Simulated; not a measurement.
## Fluorite CaF2, direct gap at Γ

Reference value: 12.1 eV (measured, temperature not stated, not corrected to a static lattice; as tabulated in Cadelano and Cappellini (2011), arXiv:1107.5962).

```json
[
 {"level (code)": "LDA", "value (eV)": "7.18", "difference (eV)": "-4.92"},
 {"level (code)": "BLYP", "value (eV)": "7.65", "difference (eV)": "-4.45"},
 {"level (code)": "PBE", "value (eV)": "7.55", "difference (eV)": "-4.55"},
 {"level (code)": "r²SCAN", "value (eV)": "8.21", "difference (eV)": "-3.89"},
 {"level (code)": "B3LYP (VWN-RPA form)", "value (eV)": "9.89", "difference (eV)": "-2.21"},
 {"level (code)": "HSE06", "value (eV)": "9.63", "difference (eV)": "-2.47"},
 {"level (code)": "r²SCAN0", "value (eV)": "10.79", "difference (eV)": "-1.31"},
 {"level (code)": "Hartree–Fock", "value (eV)": "19.26", "difference (eV)": "+7.16"},
 {"level (code)": "G0W0@HSE06", "value (eV)": "12.35", "difference (eV)": "+0.25"},
 {"level (code)": "G0W0@PBE", "value (eV)": "11.30", "difference (eV)": "-0.80"},
 {"level (code)": "G0W0@PBEsol", "value (eV)": "11.34", "difference (eV)": "-0.76"},
 {"level (code)": "G0W0@r²SCAN", "value (eV)": "11.68", "difference (eV)": "-0.42"}
]
```

Once the reference is moved by up to 0.85 eV (a margin picked here for doubts on the reference and the settings, and for temperature and zero-point motion) and values within 0.03 eV count as equal, the nearest can be G0W0@HSE06 (+0.25 eV), G0W0@r²SCAN (-0.42 eV), G0W0@PBEsol (-0.76 eV) or G0W0@PBE (-0.80 eV). Farthest off among them: Hartree–Fock (+7.16 eV).

Density-functional gaps are differences of (generalised) Kohn–Sham levels of a static lattice; semilocal ones lie below quasiparticle gaps as a rule. Measured gaps hold zero-point and thermal shifts unless a correction is named.  G0W0@HSE06: GW on a hybrid start was not checked against another program. Values are at the measured cell. Cutoffs and k meshes differ between the levels. The program's density-functional and Hartree–Fock values are scalar-relativistic unless marked +SOC, with PAW data made under PBE.

Differences are worked out from the printed values.

The program is an electronic-structure code.
